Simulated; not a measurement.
Band gap of litharge SnO at the measured cell as the share of exact exchange is varied in the full-range PBE0 form (plane-wave PAW, no spin–orbit coupling; the standard share is 25 %).

| exact exchange (%) | gap (eV) |
|---|---|
| 5 | … |
| 15 | … |
| 30 | … |
| 35 | 1.47 |

Some entries are withheld; supply them.


- 5, gap (eV): 0.25
- 15, gap (eV): 0.64
- 30, gap (eV): 1.26

Where the gap is open it grows by about 0.40 eV for each 10 % of exact exchange.

The reference gap, 0.7 eV (measured, temperature not stated, not corrected to a static lattice; as tabulated in Waroquiers et al. (2013), arXiv:1302.6756), is met at about 16 %; that share is tuned to the measurement and also absorbs what the calculation leaves out.
